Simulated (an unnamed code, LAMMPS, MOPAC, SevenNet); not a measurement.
# Ladder of methods for the lattice parameter a of rock-salt KF

Reference value: 5.311 Å (measured, low temperature, zero-point motion not removed; as tabulated in Doll and Stoll (1997), arXiv:cond-mat/9707218).

```csv
level (code),value (Å),difference (%)
"ionic model joung2008 (rigid ions, set for SPC/E water, LAMMPS)",5.455,+2.71
PM6 semi-empirical Hartree-Fock (MOPAC),5.025,-5.39
SevenNet-0,5.422,+2.09
LDA (unnamed code),5.162,-2.81
PBE (unnamed code),5.421,+2.07
PBEsol (unnamed code),5.307,-0.08
PBE-D3(BJ) (unnamed code),5.347,+0.68
PBE-D4 (unnamed code),5.387,+1.43
r²SCAN (unnamed code),5.318,+0.13
B3LYP (VWN-RPA form) (unnamed code),5.396,+1.60
HSE06 (unnamed code),5.370,+1.11
Hartree–Fock (unnamed code),5.439,+2.41
```

Once the reference is moved by up to 0.33 % (a margin picked here for doubts on the reference and the settings, and for temperature and zero-point motion) and values within 0.10 % count as equal, the nearest can be PBEsol (-0.08 %) or r²SCAN (+0.13 %). Among them PM6 semi-empirical Hartree-Fock (MOPAC) (-5.39 %) misses by most.

The reference isn't brought to a static lattice, while the calculations are for one, so the differences are not the levels' errors alone. A static lattice is as a rule a little smaller than the measured one.  PM6 semi-empirical Hartree-Fock (MOPAC): the method was fitted mainly to molecules. PM6 semi-empirical Hartree-Fock (MOPAC): the run uses a supercell at the zone centre in place of a k mesh. Cutoffs and k meshes differ between the levels. The unnamed code's density-functional and Hartree–Fock values are scalar-relativistic unless marked +SOC, with PAW data made under PBE.

Empirical potentials (ionic model joung2008) are fitted to chosen data: where that held the value shown, agreement is built in, and what lay outside the fit can be far off. Machine-learned potentials (SevenNet-0) are trained on DFT data: a solid inside that data is no test of them.

Differences are worked out from the printed values.

The unnamed code is a program for electronic structure.
